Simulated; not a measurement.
**C₂H₂F₂O: one molecule under many settings**

Aim: run C₂H₂F₂O under a spread of inputs, and see what each costs and gives.

The runs use an electronic-structure code, Gaussian basis; the settings change from run to run.

**1. The molecule**

An earlier PBE0-D4 in a triple-zeta def2 set relaxation fixed the geometry.

SMILES `F[C@@H]1O[C@H]1F`, 7 atoms, charge 0, spin multiplicity 1.

Atoms are counted from 1 here; the program's logs count them from 0.

Bond lengths: F1–C2 1.344 Å, C2–O3 1.395 Å, C2–C4 1.447 Å, C2–H6 1.086 Å, O3–C4 1.395 Å, C4–F5 1.344 Å, C4–H7 1.086 Å. Angles: F1–C2–O3 115.3°, F1–C2–C4 120.1°, F1–C2–H6 112.0°, O3–C2–C4 58.8°, O3–C2–H6 116.8°, C4–C2–H6 123.1°, C2–O3–C4 62.5°, C2–C4–O3 58.8°, C2–C4–F5 120.0°, C2–C4–H7 123.1°, O3–C4–F5 115.3°, O3–C4–H7 116.8°, F5–C4–H7 112.0°.

**2. PBEsol/def2-TZVP**

Options: D3(BJ) with three-body dispersion.

Contents of in.yaml:

```yaml
crystal:
  periodic: [false, false, false]
  atoms:
    - {symbol: F, position_ang: [0.607872, -1.511712, 0.834792]}
    - {symbol: C, position_ang: [0.032041, -0.311147, 0.651495]}
    - {symbol: O, position_ang: [-1.098526, -0.311516, -0.166197]}
    - {symbol: C, position_ang: [0.051267, 0.309627, -0.655034]}
    - {symbol: F, position_ang: [-0.022198, 1.647111, -0.765858]}
    - {symbol: H, position_ang: [-0.032506, 0.255054, 1.576092]}
    - {symbol: H, position_ang: [0.523249, -0.145518, -1.520889]}
basis:
  gaussian: {orbitals: def2-TZVP}
hamiltonian: {xc: {name: PBEsol}, dispersion: d3bjatm}
output: {forces: true}
```

Command:

```
$ dft run in.yaml --threads 4 --pin off --events-out ev --progress --plain --max-ram 10444MiB
```

Log:

```text
Functional definition: PBEsol
  name "PBEsol"
  cite "Perdew et al., Phys. Rev. Lett. 100, 136406 (2008) doi:10.1103/PhysRevLett.100.136406"
  cite "Perdew, Burke & Ernzerhof, Phys. Rev. Lett. 77, 3865 (1996) doi:10.1103/PhysRevLett.77.3865"
  parent pbesol
  exchange = pbesol_x
  correlation = pbesol_c
911 factors; their error is unknown
mean field evaluation 1: about -9545.2763 eV, gradient 4.6e1 eV
mean field evaluation 2: about -9539.6345 eV, gradient 7.2e1 eV
mean field evaluation 4: about -9549.1323 eV, gradient 3.3e0 eV
mean field evaluation 8: about -9549.1200 eV, gradient 5.2e-1 eV
mean field evaluation 16: about -9549.1204 eV, gradient 2.8e-5 eV
mean field -9549.12037241 eV, -350.9237010599 hartree, gradient 2.8e-5 eV, S^2 0.000000; 0 other end points of the search recorded, 0 dependent functions left out
the calculation of the forces begins
reference -9549.12039912 eV, -350.9237020414 hartree; 20, 20 occupied and 147, 147 virtual orbitals, 911 factors
Total energy: -9549.14958722 eV, -350.9247746841 hartree
Atom 0 at     0.607872    -1.511712     0.834792 Å, force     0.200033    -0.425111     0.093594 eV/Å
Atom 1 at     0.032041    -0.311147     0.651495 Å, force     0.177793    -0.009381     0.107676 eV/Å
Atom 2 at    -1.098526    -0.311516    -0.166197 Å, force    -0.698070    -0.190107    -0.100577 eV/Å
Atom 3 at     0.051267     0.309627    -0.655034 Å, force     0.170647     0.104243    -0.057493 eV/Å
Atom 4 at    -0.022198     1.647111    -0.765858 Å, force    -0.021715     0.473626    -0.067918 eV/Å
Atom 5 at    -0.032506     0.255054     1.576092 Å, force    -0.019202     0.225295     0.357447 eV/Å
Atom 6 at     0.523249    -0.145518    -1.520889 Å, force     0.190514    -0.178566    -0.332728 eV/Å
Dipole moment:     0.191049     0.052070     0.027545 e Å
```

Run time: 0.8 s. Hardware: 4 threads of Intel Xeon Platinum 8488C, shared host.

Largest force 0.730 eV/Å, dipole 0.96 D.

**3. PBE0-DH/6-31++G****

Set apart from the defaults: density fitting with def2-universal-jkfit.

in.yaml, as its differences from that of step 2:

```diff
@@ -11,4 +11,3 @@
 basis:
-  gaussian: {orbitals: def2-TZVP}
-hamiltonian: {xc: {name: PBEsol}, dispersion: d3bjatm}
-output: {forces: true}
+  gaussian: {orbitals: "6-31++G**", fitting: {mean_field: def2-universal-jkfit}}
+hamiltonian: {xc: {name: PBE0-DH}}
```

Launched as before.

Log:

```text
Functional definition: PBE0-DH
  name "PBE0-DH"
  cite "Brémond & Adamo, J. Chem. Phys. 135, 024106 (2011) doi:10.1063/1.3604569"
  cite "Perdew, Burke & Ernzerhof, Phys. Rev. Lett. 77, 3865 (1996) doi:10.1103/PhysRevLett.77.3865"
  parameter a = 1/2
  parameter c = 1/8
  exchange = (1 - a)*pbe_x + a*exact_x
  correlation = (1 - c)*pbe_c + c*(mp2_os + mp2_ss)
417 factors; integrals over basis functions are off by at most 1.8e-1 eV
mean field evaluation 1: about -9570.1977 eV, gradient 3.5e1 eV
mean field evaluation 2: about -9570.1960 eV, gradient 3.5e1 eV
mean field evaluation 4: about -9572.1979 eV, gradient 5.5e0 eV
mean field evaluation 8: about -9572.2521 eV, gradient 1.4e-2 eV
mean field evaluation 16: about -9572.2521 eV, gradient 7.2e-6 eV
mean field -9572.25212751 eV, -351.7737773805 hartree, gradient 7.2e-6 eV, S^2 0.000000; 0 other end points of the search recorded, 0 dependent functions left out
5 core orbitals not correlated: weight in the atoms' cores, before any rotation towards them, 1.000 or more for the frozen orbitals, at most 0.000 for the correlated occupied ones
reference -9572.25216440 eV, -351.7737787362 hartree; 15, 15 occupied and 87, 87 virtual orbitals, 417 factors
second order -26.82370455 eV of doubles, -0.00000000 eV of singles
Total energy: -9575.60512747 eV, -351.8969978563 hartree
```

It took 0.7 s on 4 threads of Intel Xeon Platinum 8488C, shared host.

**4. r2SCAN0/def2-SVP**

This run has density fitting with cc-pVTZ-jkfit, a point charge of 2.00 e beside it, D4 dispersion.

in.yaml, as its differences from that of step 3:

```diff
@@ -11,3 +11,4 @@
 basis:
-  gaussian: {orbitals: "6-31++G**", fitting: {mean_field: def2-universal-jkfit}}
-hamiltonian: {xc: {name: PBE0-DH}}
+  gaussian: {orbitals: def2-SVP, fitting: {mean_field: cc-pVTZ-jkfit}, point_charges: [{charge: 2.00, position_ang: [4.482, 0.002, -0.023]}]}
+hamiltonian: {xc: {name: r2SCAN0}, dispersion: d4}
+output: {forces: true}
```

Same command.

Log:

```text
Functional definition: r2SCAN0
  name "r2SCAN0"
  cite "Bursch, Neugebauer, Ehlert & Grimme, J. Chem. Phys. 156, 134105 (2022) doi:10.1063/5.0086040"
  cite "Furness, Kaplan, Ning, Perdew & Sun, J. Phys. Chem. Lett. 11, 8208 (2020) doi:10.1021/acs.jpclett.0c02405"
  cite "Furness, Kaplan, Ning, Perdew & Sun, J. Phys. Chem. Lett. 11, 9248 (2020) doi:10.1021/acs.jpclett.0c03077"
  parent r2scan
  parameter a = 0.25
  parameter k0 = 0.174
  parameter k1 = 0.065
  parameter a1 = 4.9479
  exchange = (1 - a)*r2scan_x(k0 = k0, k1 = k1, a1 = a1) + a*exact_x
  correlation = r2scan_c
455 factors; integrals over basis functions are off by at most 1.3e-1 eV
mean field evaluation 1: about -9571.2568 eV, gradient 2.8e1 eV
mean field evaluation 2: about -9571.1155 eV, gradient 3.0e1 eV
mean field evaluation 4: about -9572.5527 eV, gradient 1.6e0 eV
mean field evaluation 8: about -9572.5613 eV, gradient 1.1e-2 eV
mean field -9572.56130515 eV, -351.7851394491 hartree, gradient 3.5e-5 eV, S^2 0.000000; 0 other end points of the search recorded, 0 dependent functions left out
the calculation of the forces begins
reference -9572.56130925 eV, -351.7851395999 hartree; 20, 20 occupied and 60, 60 virtual orbitals, 455 factors
Total energy: -9572.58689501 eV, -351.7860798593 hartree
Atom 0 at     0.607872    -1.511712     0.834792 Å, force     0.362419     0.091394    -0.131683 eV/Å
Atom 1 at     0.032041    -0.311147     0.651495 Å, force    -1.057848    -0.170679    -0.129906 eV/Å
Atom 2 at    -1.098526    -0.311516    -0.166197 Å, force     1.613108     0.314025     0.188494 eV/Å
Atom 3 at     0.051267     0.309627    -0.655034 Å, force    -1.074724     0.394640     0.057456 eV/Å
Atom 4 at    -0.022198     1.647111    -0.765858 Å, force     0.302335    -0.528768     0.087395 eV/Å
Atom 5 at    -0.032506     0.255054     1.576092 Å, force    -0.110868     0.104523     0.247981 eV/Å
Atom 6 at     0.523249    -0.145518    -1.520889 Å, force    -0.024436    -0.152816    -0.356616 eV/Å
Dipole moment:     0.008558     0.078084     0.042585 e Å
```

Run time: 0.75 s. Hardware: 4 threads of Intel Xeon Platinum 8488C, shared host.

Largest force 1.654 eV/Å, dipole 0.43 D.

**5. r2SCAN0/aug-pcseg-2**

Set apart from the defaults: finite nuclei, D3(BJ) with three-body dispersion.

in.yaml, as its differences from that of step 4:

```diff
@@ -11,4 +11,4 @@
 basis:
-  gaussian: {orbitals: def2-SVP, fitting: {mean_field: cc-pVTZ-jkfit}, point_charges: [{charge: 2.00, position_ang: [4.482, 0.002, -0.023]}]}
-hamiltonian: {xc: {name: r2SCAN0}, dispersion: d4}
+  gaussian: {orbitals: aug-pcseg-2, nuclear_model: gaussian}
+hamiltonian: {xc: {name: r2SCAN0}, dispersion: d3bjatm}
 output: {forces: true}
```

Same command.

Log:

```text
Functional definition: r2SCAN0
  name "r2SCAN0"
  cite "Bursch, Neugebauer, Ehlert & Grimme, J. Chem. Phys. 156, 134105 (2022) doi:10.1063/5.0086040"
  cite "Furness, Kaplan, Ning, Perdew & Sun, J. Phys. Chem. Lett. 11, 8208 (2020) doi:10.1021/acs.jpclett.0c02405"
  cite "Furness, Kaplan, Ning, Perdew & Sun, J. Phys. Chem. Lett. 11, 9248 (2020) doi:10.1021/acs.jpclett.0c03077"
  parent r2scan
  parameter a = 0.25
  parameter k0 = 0.174
  parameter k1 = 0.065
  parameter a1 = 4.9479
  exchange = (1 - a)*r2scan_x(k0 = k0, k1 = k1, a1 = a1) + a*exact_x
  correlation = r2scan_c
1115 factors; their error is unknown
mean field evaluation 1: about -9581.7136 eV, gradient 3.9e1 eV
mean field evaluation 2: about -9580.9824 eV, gradient 4.4e1 eV
mean field evaluation 4: about -9584.1639 eV, gradient 1.8e0 eV
mean field evaluation 8: about -9584.1707 eV, gradient 1.7e-2 eV
mean field evaluation 16: about -9584.1715 eV, gradient 8.8e-5 eV
mean field -9584.17148714 eV, -352.2118057677 hartree, gradient 8.9e-5 eV, S^2 0.000000; 0 other end points of the search recorded, 0 dependent functions left out
the calculation of the forces begins
reference -9584.17150321 eV, -352.2118063582 hartree; 20, 20 occupied and 256, 256 virtual orbitals, 1115 factors
Total energy: -9584.19695535 eV, -352.2127417071 hartree
Atom 0 at     0.607872    -1.511712     0.834792 Å, force    -0.133051     0.216085    -0.072480 eV/Å
Atom 1 at     0.032041    -0.311147     0.651495 Å, force    -0.030386     0.077442    -0.020563 eV/Å
Atom 2 at    -1.098526    -0.311516    -0.166197 Å, force     0.292333     0.079837     0.042264 eV/Å
Atom 3 at     0.051267     0.309627    -0.655034 Å, force     0.008046    -0.083637     0.017269 eV/Å
Atom 4 at    -0.022198     1.647111    -0.765858 Å, force    -0.021548    -0.258313     0.050127 eV/Å
Atom 5 at    -0.032506     0.255054     1.576092 Å, force     0.001377    -0.130863    -0.200831 eV/Å
Atom 6 at     0.523249    -0.145518    -1.520889 Å, force    -0.116771     0.099448     0.184213 eV/Å
Dipole moment:     0.213103     0.058080     0.030726 e Å
```

Wall time 4.3 s (4 threads of Intel Xeon Platinum 8488C, shared host); peak memory 0.79 GiB.

Largest force 0.306 eV/Å, dipole 1.07 D.

**6. B2GP-PLYP/aug-pcseg-2**

This run has finite nuclei.

in.yaml, as its differences from that of step 5:

```diff
@@ -12,3 +12,3 @@
   gaussian: {orbitals: aug-pcseg-2, nuclear_model: gaussian}
-hamiltonian: {xc: {name: r2SCAN0}, dispersion: d3bjatm}
+hamiltonian: {xc: {name: B2GP-PLYP}}
 output: {forces: true}
```

Launched as before.

Log:

```text
Functional definition: B2GP-PLYP
  name "B2GP-PLYP"
  cite "Karton, Tarnopolsky, Lamère, Schatz & Martin, J. Phys. Chem. A 112, 12868 (2008) doi:10.1021/jp801805p"
  cite "Becke, Phys. Rev. A 38, 3098 (1988) doi:10.1103/PhysRevA.38.3098"
  cite "Lee, Yang & Parr, Phys. Rev. B 37, 785 (1988) doi:10.1103/PhysRevB.37.785"
  parameter a = 0.65
  parameter c = 0.36
  exchange = (1 - a)*b88_x + a*exact_x
  correlation = (1 - c)*lyp_c + c*(mp2_os + mp2_ss)
1772 factors; integrals over basis functions are off by at most 8.5e-4 eV
mean field evaluation 1: about -9568.1885 eV, gradient 3.7e1 eV
mean field evaluation 2: about -9568.2757 eV, gradient 3.7e1 eV
mean field evaluation 4: about -9570.4513 eV, gradient 4.4e0 eV
mean field evaluation 8: about -9570.4925 eV, gradient 4.7e-1 eV
mean field evaluation 16: about -9570.4929 eV, gradient 5.0e-5 eV
mean field -9570.49292399 eV, -351.7091278436 hartree, gradient 7.2e-6 eV, S^2 0.000000; 0 other end points of the search recorded, 0 dependent functions left out
5 core orbitals not correlated: weight in the atoms' cores, before any rotation towards them, 1.000 or more for the frozen orbitals, at most 0.000 for the correlated occupied ones
reference -9570.49304604 eV, -351.7091323288 hartree; 15, 15 occupied and 256, 256 virtual orbitals, 1772 factors
second order -32.17010239 eV of doubles, -0.00000000 eV of singles
the calculation of the forces begins
Total energy: -9582.07428290 eV, -352.1347349335 hartree
Atom 0 at     0.607872    -1.511712     0.834792 Å, force     0.065664    -0.150312     0.020026 eV/Å
Atom 1 at     0.032041    -0.311147     0.651495 Å, force     0.112168     0.338354     0.260441 eV/Å
Atom 2 at    -1.098526    -0.311516    -0.166197 Å, force    -0.384523    -0.104640    -0.055348 eV/Å
Atom 3 at     0.051267     0.309627    -0.655034 Å, force     0.329723    -0.218024    -0.196794 eV/Å
Atom 4 at    -0.022198     1.647111    -0.765858 Å, force    -0.015349     0.163935    -0.012820 eV/Å
Atom 5 at    -0.032506     0.255054     1.576092 Å, force     0.010109    -0.140138    -0.214577 eV/Å
Atom 6 at     0.523249    -0.145518    -1.520889 Å, force    -0.117792     0.110825     0.199072 eV/Å
Dipole moment:     0.216571     0.059026     0.031225 e Å
```

It took 13 s on 4 threads of Intel Xeon Platinum 8488C, shared host; peak memory 1.1 GiB.

Largest force 0.442 eV/Å, dipole 1.09 D.

(Part 1 of 2 ends here.)
